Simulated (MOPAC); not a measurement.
Input file for MOPAC: PM6 on CCl, 2S+1 = 2, a point of a bond scan (R = 1.656 Å).

```
PM6 1SCF PRECISE CHARGE=0 UHF MS=0.5 THREADS=1
CCl

C     -0.00000000 1    -0.00000000 1    -1.22423840 1
Cl     0.00000000 1     0.00000000 1     0.43208414 1
```

Output:

```
*******************************************************************************
 **                                                                           **
 **                              MOPAC v23.2.5                                **
 **                                                                           **
 *******************************************************************************
 ** MOPAC's Digital Object Identifier: https://doi.org/10.5281/zenodo.6511958 **
 **                                                                           **
 ** Please cite the open-source release paper for use of this MOPAC version:  **
 ** J. E. Moussa and J. J. P. Stewart (2026)                                  **
 ** MOPAC: An open-source semiempirical molecular orbital program             **
 ** J. Open Source Softw., 11(119), 8025, https://doi.org/10.21105/joss.08025 **
 *******************************************************************************

                              PM6 CALCULATION RESULTS

 *******************************************************************************
 *  PM6        - The PM6 Hamiltonian to be used
 *  UHF        - UNRESTRICTED HARTREE-FOCK CALCULATION
 *
 *
 *
 *                 CHARGE ON SYSTEM = 0
 *
 *
 *
 *  MS=        - IN MECI, MAGNETIC COMPONENT OF SPIN =  0.5
 *  PRECISE    - TIGHTER CRITERIA TO BE USED
 *  1SCF       - DO 1 SCF AND THEN STOP
 *  THREADS=1  - MULTI-THREADING NOT USED
 *  T=         - A TIME OF 172800.0 SECONDS REQUESTED
 *  DUMP=N     - RESTART FILE WRITTEN EVERY 7200.0 SECONDS REQUESTED
 *******************************************************************************
PM6 1SCF PRECISE CHARGE=0 UHF MS=0.5 THREADS=1
 CCl

   ATOM   CHEMICAL          X               Y               Z
  NUMBER   SYMBOL      (ANGSTROMS)     (ANGSTROMS)     (ANGSTROMS)

     1       C         -0.00000000  *  -0.00000000  *  -1.22423840  *
     2      Cl          0.00000000  *   0.00000000  *   0.43208414  *



          CARTESIAN COORDINATES

    NO.       ATOM           X           Y           Z

     1         C         -0.0000     -0.0000     -1.2242
     2        Cl          0.0000      0.0000      0.4321

 General Reference for PM6:
 "Optimization of Parameters for Semiempirical Methods V: Modification of NDDO Approximations
 and Application to 70 Elements", J. J. P. Stewart, J. Mol. Mod., 13, 1173-1213 (2007)
 URL: https://link.springer.com/article/10.1007/s00894-007-0233-4

           Empirical Formula: C Cl  =     2 atoms



      MOLECULAR POINT GROUP   :   C*v


          UHF CALCULATION, NO. OF ALPHA ELECTRONS =    6
                           NO. OF BETA  ELECTRONS =    5

 -------------------------------------------------------------------------------
 PM6 1SCF PRECISE CHARGE=0 UHF MS=0.5 THREADS=1
 CCl



     1SCF WAS SPECIFIED, SO BFGS WAS NOT USED
     SCF FIELD WAS ACHIEVED


                              PM6 CALCULATION
                                                       MOPAC v23.2.5 Linux




          FINAL HEAT OF FORMATION =        101.39320 KCAL/MOL =     424.22917 KJ/MOL


          COSMO AREA              =         72.44 SQUARE ANGSTROMS
          COSMO VOLUME            =         55.24 CUBIC ANGSTROMS

          IONIZATION POTENTIAL    =          8.756053 EV
          ALPHA SOMO LUMO (EV)    =         -8.756 -0.430
          BETA  SOMO LUMO (EV)    =        -11.831  0.221
          NO. OF ALPHA ELECTRONS  =          6
          NO. OF BETA  ELECTRONS  =          5
          MOLECULAR WEIGHT        =         47.4640         POINT GROUP:  C*v

          MOLECULAR DIMENSIONS (Angstroms)

            Atom       Atom       Distance
           Cl     2    C     1     1.65632
           Cl     2    C     1     0.00000
            C     1   Cl     2     0.00000


          SCF CALCULATIONS        =          1





   ATOM   CHEMICAL          X               Y               Z
  NUMBER   SYMBOL      (ANGSTROMS)     (ANGSTROMS)     (ANGSTROMS)

     1       C         -0.00000000  *  -0.00000000  *  -1.22423840  *
     2      Cl          0.00000000  *   0.00000000  *   0.43208414  *

                             CARTESIAN COORDINATES

   1    C       -0.000000000    -0.000000000    -1.224238400
   2   Cl        0.000000000     0.000000000     0.432084140


           Empirical Formula: C Cl  =     2 atoms



      MOLECULAR POINT GROUP   :   C*v


          ALPHA EIGENVALUES
 -27.71709 -19.80557 -13.08989 -12.78296 -12.30662  -8.75605  -0.42975   1.62555
  87.16952  87.20573  87.28755  87.79517  87.80347


           BETA EIGENVALUES
 -27.67544 -19.42123 -12.76005 -12.52678 -11.83123   0.22131   1.36988   2.13476
  87.11879  87.14840  87.34762  87.83589  87.85431


              NET ATOMIC CHARGES AND DIPOLE CONTRIBUTIONS

  ATOM NO.   TYPE          CHARGE      No. of ELECS.   s-Pop       p-Pop       d-Pop
    1          C           0.125532        3.8745     1.86810     2.00637
    2         Cl          -0.125532        7.1255     1.98762     5.13274     0.00517
 DIPOLE           X         Y         Z       TOTAL
 POINT-CHG.     0.000     0.000    -0.999     0.999
 HYBRID         0.000    -0.000     1.429     1.429
 SUM            0.000    -0.000     0.431     0.431


          ATOMIC ORBITAL ELECTRON POPULATIONS

     Atom    s        px        py        pz      x^2-y^2     xz        z^2       yz        xy
    1  C   1.86810   1.05626   0.17110   0.77901
    2 Cl   1.98762   1.94297   1.82859   1.36118   0.00000   0.00077   0.00409   0.00031   0.00000


                    (SZ)    =    0.500000
                    (S**2)  =    0.753013


          ATOMIC ORBITAL SPIN POPULATIONS

    Atom   Total    s     px     py     pz   x^2-y^2  xz     z^2    yz     xy
         Atomic
    1  C  0.9979 -0.004  0.942  0.019  0.041
    2 Cl  0.0021  0.000  0.057 -0.019 -0.037  0.000  0.001  0.000  0.000  0.000

 **********************
 *                    *
 * JOB ENDED NORMALLY *
 *                    *
 **********************




 == MOPAC DONE ==
```

The run finished.

Cost: around 0.010 core-seconds (rough).
